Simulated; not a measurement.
A calculation on antiferromagnetic bcc Cr returned lattice constant a 2.961 Å, magnetic moment 2.51 μB.

For reference: lattice constant a 2.877 Å (measured, corrected for temperature and zero-point phonon effects; as tabulated in Levämäki et al. (2014), arXiv:1402.3671).

Problem. Which level of theory produced these numbers?
(A) PBE
(B) PBE-D4
(C) HSE06
(D) r²SCAN

Solution. D, r²SCAN

The others give: PBE-D4 2.835 Å, 0.70 μB; HSE06 3.056 Å, 3.22 μB; PBE 2.866 Å, 1.02 μB.

Unless a cell is named, each level is at its own relaxed cell (HSE06 14.27, PBE 11.77, PBE-D4 11.39, r²SCAN 12.98 Å³/atom).

Spin-polarised runs: PBE-D4 (opposed moments), HSE06 (opposed moments), PBE (opposed moments), r²SCAN (opposed moments).

Caveats: the cell's volume is over a tenth larger than the measured one, in a state with a far larger moment than PBE's (HSE06); the commensurate order stands in for chromium's spin-density wave, and the size of the moments varies much between levels (PBE-D4, HSE06, PBE, r²SCAN). The program's density-functional and Hartree–Fock values are scalar-relativistic unless marked +SOC, with PAW data made under PBE.
